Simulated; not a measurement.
# BNHS (doublet): PBE, BLYP, r2SCAN, B97M-V, PBE0, B3LYP, wB97M-V, B2PLYP over vertical spin and charge gaps, def2-QZVPP, part 2 of 3

Gaussian basis; def2-QZVPP, all electrons in the functionals, frozen cores in the correlation of double hybrids and RPA. Earlier steps stand in the parts before.

### 15 B97M-V, charge 0, quartet

in.yaml reads:

```yaml
crystal:
  periodic: [false, false, false]
  atoms:
    - {symbol: B, position_ang: [0.000000, 0.000000, 0.731700]}
    - {symbol: N, position_ang: [0.000000, 0.000000, -0.524000]}
    - {symbol: S, position_ang: [0.000000, 0.000000, -2.109200]}
    - {symbol: H, position_ang: [0.000000, 0.000000, 1.901500]}
basis:
  gaussian: {orbitals: "def2-QZVPP.json"}
magnetization: {spin_polarized: true, initial_magnetization: 3}
hamiltonian: {xc: {name: B97M-V}}
```

The run is started by

```sh
> dft run in.yaml --threads 1 --pin off --events-out ev --progress --plain --max-ram 2393MiB
```

The program printed, shortened:

```text
Functional definition: B97M-V
  name "B97M-V"
  cite "Mardirossian & Head-Gordon, J. Chem. Phys. 142, 074111 (2015) doi:10.1063/1.4907719"
  cite "Becke, J. Chem. Phys. 107, 8554 (1997) doi:10.1063/1.475007"
  cite "Vydrov & Van Voorhis, J. Chem. Phys. 133, 244103 (2010) doi:10.1063/1.3521275"
  # Of w^i u^j: cxij and so on, Table III.
[...]
  gx(w, u) = cx00 + cx01*u + cx02*u^2 + (cx10 + cx11*u)*w
[...]
  gos(w, u) = cos00 + cos01*u + cos03*u^3 + cos10*w + cos32*w^3*u^2
[...]
      + integral(e_c_pw_mod_opposite_spin*gos(b97_w_opposite, b97_u_opposite)) + vv10(b, c)
754 factors; their error is unknown
[...]
mean field -13011.18855233 eV, -478.1523599978 hartree, gradient 3.8e-6 eV, S^2 3.762912; 7 other end points of the search recorded, 0 dependent functions left out
reference -13011.18861202 eV, -478.1523621912 hartree; 16, 13 occupied and 198, 201 virtual orbitals, 754 factors
Total energy: -13011.18861202 eV, -478.1523621912 hartree
```

Run time: 2.8 min. Hardware: 1 thread of Arm Neoverse N1, shared host; peak memory 0.61 GiB.

From the report: ⟨S²⟩ of the determinant 3.763 (pure quartet: 3.75).

From charge 0, doublet: +96.5 kcal/mol.

### 16 B97M-V, charge 1, singlet

Changes to in.yaml since step 15:

```diff
@@ -9,3 +9,4 @@
   gaussian: {orbitals: "def2-QZVPP.json"}
-magnetization: {spin_polarized: true, initial_magnetization: 3}
+total_charge: 1
+magnetization: {spin_polarized: true, initial_magnetization: 0}
 hamiltonian: {xc: {name: B97M-V}}
```

Launched as before.

The program printed, shortened:

```text
Functional definition: B97M-V
  name "B97M-V"
  cite "Mardirossian & Head-Gordon, J. Chem. Phys. 142, 074111 (2015) doi:10.1063/1.4907719"
  cite "Becke, J. Chem. Phys. 107, 8554 (1997) doi:10.1063/1.475007"
  cite "Vydrov & Van Voorhis, J. Chem. Phys. 133, 244103 (2010) doi:10.1063/1.3521275"
  # Of w^i u^j: cxij and so on, Table III.
[...]
  gx(w, u) = cx00 + cx01*u + cx02*u^2 + (cx10 + cx11*u)*w
[...]
  gos(w, u) = cos00 + cos01*u + cos03*u^3 + cos10*w + cos32*w^3*u^2
[...]
      + integral(e_c_pw_mod_opposite_spin*gos(b97_w_opposite, b97_u_opposite)) + vv10(b, c)
754 factors; their error is unknown
[...]
mean field -13006.48483821 eV, -477.9795016923 hartree, gradient 1.6e-5 eV, S^2 1.007873; 7 other end points of the search recorded, 0 dependent functions left out
reference -13006.48489318 eV, -477.9795037121 hartree; 14, 14 occupied and 200, 200 virtual orbitals, 754 factors
Total energy: -13006.48489318 eV, -477.9795037121 hartree
```

Run time: 2.5 min. Hardware: 1 thread of Arm Neoverse N1, shared host; peak memory 0.59 GiB.

From the report: ⟨S²⟩ of the determinant 1.008 (pure singlet: 0.00). The determinant is far from a pure spin state, so its energy mixes those of several spin states (harmless only where they are near-degenerate, as at dissociation).

From charge 0, doublet: +205.0 kcal/mol.

### 17 B97M-V, charge 1, triplet

Changes to in.yaml since step 16:

```diff
@@ -10,3 +10,3 @@
 total_charge: 1
-magnetization: {spin_polarized: true, initial_magnetization: 0}
+magnetization: {spin_polarized: true, initial_magnetization: 2}
 hamiltonian: {xc: {name: B97M-V}}
```

The command is unchanged.

The program printed, shortened:

```text
Functional definition: B97M-V
  name "B97M-V"
  cite "Mardirossian & Head-Gordon, J. Chem. Phys. 142, 074111 (2015) doi:10.1063/1.4907719"
  cite "Becke, J. Chem. Phys. 107, 8554 (1997) doi:10.1063/1.475007"
  cite "Vydrov & Van Voorhis, J. Chem. Phys. 133, 244103 (2010) doi:10.1063/1.3521275"
  # Of w^i u^j: cxij and so on, Table III.
[...]
  gx(w, u) = cx00 + cx01*u + cx02*u^2 + (cx10 + cx11*u)*w
[...]
  gos(w, u) = cos00 + cos01*u + cos03*u^3 + cos10*w + cos32*w^3*u^2
[...]
      + integral(e_c_pw_mod_opposite_spin*gos(b97_w_opposite, b97_u_opposite)) + vv10(b, c)
754 factors; their error is unknown
[...]
mean field -13006.79860713 eV, -477.9910324873 hartree, gradient 3.6e-5 eV, S^2 2.008214; 0 other end points of the search recorded, 0 dependent functions left out
reference -13006.79866294 eV, -477.9910345381 hartree; 15, 13 occupied and 199, 201 virtual orbitals, 754 factors
Total energy: -13006.79866294 eV, -477.9910345381 hartree
```

Wall time 32 s (1 thread of Arm Neoverse N1, shared host); peak memory 0.33 GiB.

From the report: ⟨S²⟩ of the determinant 2.008 (pure triplet: 2.00).

From charge 0, doublet: +197.8 kcal/mol.

### 18 PBE0, charge 0, doublet

Changes to in.yaml since step 17:

```diff
@@ -9,4 +9,4 @@
   gaussian: {orbitals: "def2-QZVPP.json"}
-total_charge: 1
-magnetization: {spin_polarized: true, initial_magnetization: 2}
-hamiltonian: {xc: {name: B97M-V}}
+magnetization: {spin_polarized: true, initial_magnetization: 1}
+hamiltonian: {xc: {name: PBE0}}
+output: {orbitals: {seedname: orbitals}}
```

The command is unchanged.

The program printed, shortened:

```text
Functional definition: PBE0
  name "PBE0"
  cite "Adamo & Barone, J. Chem. Phys. 110, 6158 (1999) doi:10.1063/1.478522"
  cite "Perdew, Burke & Ernzerhof, Phys. Rev. Lett. 77, 3865 (1996) doi:10.1103/PhysRevLett.77.3865"
  parent pbe
[...]
802 factors; their error is unknown
[...]
mean field -13011.66347332 eV, -478.1698130222 hartree, gradient 4.4e-5 eV, S^2 0.757000; 0 other end points of the search recorded, 0 dependent functions left out
reference -13011.66350364 eV, -478.1698141365 hartree; 15, 14 occupied and 199, 200 virtual orbitals, 802 factors
Total energy: -13011.66350364 eV, -478.1698141365 hartree
```

Wall time 14 s (1 thread of Arm Neoverse N1, shared host); peak memory 0.41 GiB.

From the report: ⟨S²⟩ of the determinant 0.757 (pure doublet: 0.75).

### 19 PBE0, charge 0, quartet

Changes to in.yaml since step 18:

```diff
@@ -9,3 +9,3 @@
   gaussian: {orbitals: "def2-QZVPP.json"}
-magnetization: {spin_polarized: true, initial_magnetization: 1}
+magnetization: {spin_polarized: true, initial_magnetization: 3}
 hamiltonian: {xc: {name: PBE0}}
```

Same command.

The program printed, shortened:

```text
Functional definition: PBE0
  name "PBE0"
  cite "Adamo & Barone, J. Chem. Phys. 110, 6158 (1999) doi:10.1063/1.478522"
  cite "Perdew, Burke & Ernzerhof, Phys. Rev. Lett. 77, 3865 (1996) doi:10.1103/PhysRevLett.77.3865"
  parent pbe
[...]
802 factors; their error is unknown
[...]
mean field -13007.56889152 eV, -478.0193399164 hartree, gradient 8.4e-6 eV, S^2 3.765679; 1 other end points of the search recorded, 0 dependent functions left out
reference -13007.56892291 eV, -478.0193410699 hartree; 16, 13 occupied and 198, 201 virtual orbitals, 802 factors
Total energy: -13007.56892291 eV, -478.0193410699 hartree
```

Run time: 18 s. Hardware: 1 thread of Arm Neoverse N1, shared host; peak memory 0.41 GiB.

From the report: ⟨S²⟩ of the determinant 3.766 (pure quartet: 3.75).

From charge 0, doublet: +94.4 kcal/mol.

### 20 PBE0, charge 1, singlet

Changes to in.yaml since step 19:

```diff
@@ -9,3 +9,4 @@
   gaussian: {orbitals: "def2-QZVPP.json"}
-magnetization: {spin_polarized: true, initial_magnetization: 3}
+total_charge: 1
+magnetization: {spin_polarized: true, initial_magnetization: 0}
 hamiltonian: {xc: {name: PBE0}}
```

The command is unchanged.

The program printed, shortened:

```text
Functional definition: PBE0
  name "PBE0"
  cite "Adamo & Barone, J. Chem. Phys. 110, 6158 (1999) doi:10.1063/1.478522"
  cite "Perdew, Burke & Ernzerhof, Phys. Rev. Lett. 77, 3865 (1996) doi:10.1103/PhysRevLett.77.3865"
  parent pbe
[...]
802 factors; their error is unknown
[...]
mean field -13002.84416223 eV, -477.8457093177 hartree, gradient 2.3e-5 eV, S^2 1.012133; 4 other end points of the search recorded, 0 dependent functions left out
reference -13002.84419069 eV, -477.8457103635 hartree; 14, 14 occupied and 200, 200 virtual orbitals, 802 factors
Total energy: -13002.84419069 eV, -477.8457103635 hartree
```

Wall time 42 s (1 thread of Arm Neoverse N1, shared host); peak memory 0.45 GiB.

From the report: ⟨S²⟩ of the determinant 1.012 (pure singlet: 0.00). The determinant is far from a pure spin state, so its energy mixes those of several spin states (harmless only where they are near-degenerate, as at dissociation).

From charge 0, doublet: +203.4 kcal/mol.

### 21 PBE0, charge 1, triplet

Changes to in.yaml since step 20:

```diff
@@ -10,3 +10,3 @@
 total_charge: 1
-magnetization: {spin_polarized: true, initial_magnetization: 0}
+magnetization: {spin_polarized: true, initial_magnetization: 2}
 hamiltonian: {xc: {name: PBE0}}
```

Same command.

The program printed, shortened:

```text
Functional definition: PBE0
  name "PBE0"
  cite "Adamo & Barone, J. Chem. Phys. 110, 6158 (1999) doi:10.1063/1.478522"
  cite "Perdew, Burke & Ernzerhof, Phys. Rev. Lett. 77, 3865 (1996) doi:10.1103/PhysRevLett.77.3865"
  parent pbe
[...]
802 factors; their error is unknown
[...]
mean field -13003.11735931 eV, -477.8557491251 hartree, gradient 3.3e-5 eV, S^2 2.010246; 0 other end points of the search recorded, 0 dependent functions left out
reference -13003.11738849 eV, -477.8557501973 hartree; 15, 13 occupied and 199, 201 virtual orbitals, 802 factors
Total energy: -13003.11738849 eV, -477.8557501973 hartree
```

Run time: 12 s. Hardware: 1 thread of Arm Neoverse N1, shared host; peak memory 0.41 GiB.

From the report: ⟨S²⟩ of the determinant 2.010 (pure triplet: 2.00).

From charge 0, doublet: +197.1 kcal/mol.

### 22 B3LYP, charge 0, doublet

Changes to in.yaml since step 21:

```diff
@@ -9,5 +9,3 @@
   gaussian: {orbitals: "def2-QZVPP.json"}
-total_charge: 1
-magnetization: {spin_polarized: true, initial_magnetization: 2}
-hamiltonian: {xc: {name: PBE0}}
-output: {orbitals: {seedname: orbitals}}
+magnetization: {spin_polarized: true, initial_magnetization: 1}
+hamiltonian: {xc: {name: B3LYP}}
```

Launched as before.

The program printed, shortened:

```text
Functional definition: B3LYP
  name "B3LYP"
  cite "Stephens, Devlin, Chabalowski & Frisch, J. Phys. Chem. 98, 11623 (1994) doi:10.1021/j100096a001"
  cite "Becke, Phys. Rev. A 38, 3098 (1988) doi:10.1103/PhysRevA.38.3098"
  cite "Lee, Yang & Parr, Phys. Rev. B 37, 785 (1988) doi:10.1103/PhysRevB.37.785"
  cite "Vosko, Wilk & Nusair, Can. J. Phys. 58, 1200 (1980) doi:10.1139/p80-159"
[...]
777 factors; their error is unknown
[...]
mean field -13018.94717951 eV, -478.4374842875 hartree, gradient 1.6e-5 eV, S^2 0.754970; 1 other end points of the search recorded, 0 dependent functions left out
reference -13018.94740098 eV, -478.4374924266 hartree; 15, 14 occupied and 199, 200 virtual orbitals, 777 factors
Total energy: -13018.94740098 eV, -478.4374924266 hartree
```

It took 20 s on 1 thread of Arm Neoverse N1, shared host; peak memory 0.42 GiB.

From the report: ⟨S²⟩ of the determinant 0.755 (pure doublet: 0.75).

### 23 B3LYP, charge 0, quartet

Changes to in.yaml since step 22:

```diff
@@ -9,3 +9,3 @@
   gaussian: {orbitals: "def2-QZVPP.json"}
-magnetization: {spin_polarized: true, initial_magnetization: 1}
+magnetization: {spin_polarized: true, initial_magnetization: 3}
 hamiltonian: {xc: {name: B3LYP}}
```

Launched as before.

The program printed, shortened:

```text
Functional definition: B3LYP
  name "B3LYP"
  cite "Stephens, Devlin, Chabalowski & Frisch, J. Phys. Chem. 98, 11623 (1994) doi:10.1021/j100096a001"
  cite "Becke, Phys. Rev. A 38, 3098 (1988) doi:10.1103/PhysRevA.38.3098"
  cite "Lee, Yang & Parr, Phys. Rev. B 37, 785 (1988) doi:10.1103/PhysRevB.37.785"
  cite "Vosko, Wilk & Nusair, Can. J. Phys. 58, 1200 (1980) doi:10.1139/p80-159"
[...]
777 factors; their error is unknown
[...]
mean field -13014.78411896 eV, -478.2844946344 hartree, gradient 1.2e-5 eV, S^2 3.762224; 7 other end points of the search recorded, 0 dependent functions left out
reference -13014.78432780 eV, -478.2845023091 hartree; 16, 13 occupied and 198, 201 virtual orbitals, 777 factors
Total energy: -13014.78432780 eV, -478.2845023091 hartree
```

Wall time 64 s (1 thread of Arm Neoverse N1, shared host); peak memory 0.45 GiB.

From the report: ⟨S²⟩ of the determinant 3.762 (pure quartet: 3.75).

From charge 0, doublet: +96.0 kcal/mol.

### 24 B3LYP, charge 1, singlet

Changes to in.yaml since step 23:

```diff
@@ -9,3 +9,4 @@
   gaussian: {orbitals: "def2-QZVPP.json"}
-magnetization: {spin_polarized: true, initial_magnetization: 3}
+total_charge: 1
+magnetization: {spin_polarized: true, initial_magnetization: 0}
 hamiltonian: {xc: {name: B3LYP}}
```

The command is unchanged.

The program printed, shortened:

```text
Functional definition: B3LYP
  name "B3LYP"
  cite "Stephens, Devlin, Chabalowski & Frisch, J. Phys. Chem. 98, 11623 (1994) doi:10.1021/j100096a001"
  cite "Becke, Phys. Rev. A 38, 3098 (1988) doi:10.1103/PhysRevA.38.3098"
  cite "Lee, Yang & Parr, Phys. Rev. B 37, 785 (1988) doi:10.1103/PhysRevB.37.785"
  cite "Vosko, Wilk & Nusair, Can. J. Phys. 58, 1200 (1980) doi:10.1139/p80-159"
[...]
777 factors; their error is unknown
[...]
mean field -13010.10760564 eV, -478.1126359396 hartree, gradient 2.0e-5 eV, S^2 1.009017; 4 other end points of the search recorded, 0 dependent functions left out
reference -13010.10781935 eV, -478.1126437932 hartree; 14, 14 occupied and 200, 200 virtual orbitals, 777 factors
Total energy: -13010.10781935 eV, -478.1126437932 hartree
```

It took 52 s on 1 thread of Arm Neoverse N1, shared host; peak memory 0.45 GiB.

From the report: ⟨S²⟩ of the determinant 1.009 (pure singlet: 0.00). The determinant is far from a pure spin state, so its energy mixes those of several spin states (harmless only where they are near-degenerate, as at dissociation).

From charge 0, doublet: +203.8 kcal/mol.

### 25 B3LYP, charge 1, triplet

Changes to in.yaml since step 24:

```diff
@@ -10,3 +10,3 @@
 total_charge: 1
-magnetization: {spin_polarized: true, initial_magnetization: 0}
+magnetization: {spin_polarized: true, initial_magnetization: 2}
 hamiltonian: {xc: {name: B3LYP}}
```

Launched as before.

The program printed, shortened:

```text
Functional definition: B3LYP
  name "B3LYP"
  cite "Stephens, Devlin, Chabalowski & Frisch, J. Phys. Chem. 98, 11623 (1994) doi:10.1021/j100096a001"
  cite "Becke, Phys. Rev. A 38, 3098 (1988) doi:10.1103/PhysRevA.38.3098"
  cite "Lee, Yang & Parr, Phys. Rev. B 37, 785 (1988) doi:10.1103/PhysRevB.37.785"
  cite "Vosko, Wilk & Nusair, Can. J. Phys. 58, 1200 (1980) doi:10.1139/p80-159"
[...]
777 factors; their error is unknown
[...]
mean field -13010.35177780 eV, -478.1216091010 hartree, gradient 4.3e-5 eV, S^2 2.007278; 0 other end points of the search recorded, 0 dependent functions left out
reference -13010.35199207 eV, -478.1216169752 hartree; 15, 13 occupied and 199, 201 virtual orbitals, 777 factors
Total energy: -13010.35199207 eV, -478.1216169752 hartree
```

Run time: 14 s. Hardware: 1 thread of Arm Neoverse N1, shared host; peak memory 0.4 GiB.

From the report: ⟨S²⟩ of the determinant 2.007 (pure triplet: 2.00).

From charge 0, doublet: +198.2 kcal/mol.

### 26 wB97M-V, charge 0, doublet

Changes to in.yaml since step 25:

```diff
@@ -9,4 +9,4 @@
   gaussian: {orbitals: "def2-QZVPP.json"}
-total_charge: 1
-magnetization: {spin_polarized: true, initial_magnetization: 2}
-hamiltonian: {xc: {name: B3LYP}}
+magnetization: {spin_polarized: true, initial_magnetization: 1}
+hamiltonian: {xc: {name: wB97M-V}}
+output: {orbitals: {seedname: orbitals}}
```

Same command.

The program printed, shortened:

```text
Functional definition: wB97M-V
  name "wB97M-V"
  cite "Mardirossian & Head-Gordon, J. Chem. Phys. 144, 214110 (2016) doi:10.1063/1.4952647"
  cite "Becke, J. Chem. Phys. 107, 8554 (1997) doi:10.1063/1.475007"
  cite "Vydrov & Van Voorhis, J. Chem. Phys. 133, 244103 (2010) doi:10.1063/1.3521275"
  # Of w^i u^j: cxij and so on, Table III.
[...]
  gx(w, u) = 1 - cx + cx01*u + cx10*w
[...]
      + integral(e_c_pw_mod_opposite_spin*gos(b97_w_opposite, b97_u_opposite)) + vv10(b, c)
774 factors; their error is unknown
178 factors; integrals over basis functions are off by at most 1.1e-4 eV
[...]
mean field -13016.82022486 eV, -478.3593201460 hartree, gradient 6.6e-5 eV, S^2 0.755053; 0 other end points of the search recorded, 0 dependent functions left out
reference -13016.82027224 eV, -478.3593218871 hartree; 15, 14 occupied and 199, 200 virtual orbitals, 774 factors
Total energy: -13016.82027224 eV, -478.3593218871 hartree
```

It took 38 s on 1 thread of Arm Neoverse N1, shared host; peak memory 0.55 GiB.

From the report: ⟨S²⟩ of the determinant 0.755 (pure doublet: 0.75).

(Part 2 of 3 ends here.)
